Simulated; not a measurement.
In plane-wave PAW HSE06, YN in the rock salt structure (Fm-3m) relaxes to a = 4.882 Å. Y has 6 nearest neighbours from 2.44 Å (octahedral); N has 6 nearest neighbours from 2.44 Å (octahedral).

The Kohn–Sham gap is 1.08 eV (indirect). The valence maximum lies at Γ and the conduction minimum at X (3 equivalent valleys). Gap from HSE06 with spin–orbit coupling: 1.06 eV (at the special points and the edges found without it).

An equation-of-state fit gives a bulk modulus of 172 GPa. Bader charges are Y +1.99, N -1.99 e.

Measured, for comparison: a (Å) 4.877 [temperature not stated; as given in G. Soto, M.G. Moreno-Armenta, A. Reyes-Serrato, Computational Materials Science (2007), arXiv:cond-mat/0703568] against 4.882. The calculation is for a static lattice.

Symmetry was held in the HSE06 relaxation. The run is not spin-polarised. The hybrid was solved on a coarse mesh, the path and, where they were found, the r²SCAN edge points; its band edges are the extreme levels among these. Spin–orbit coupling is left out wherever it is not named.

Potentials: the earlier of the program's two PAW sets. The files were generated under PBE; for other functionals the program regenerates the frozen cores, and for LDA and PBEsol the local potential too.
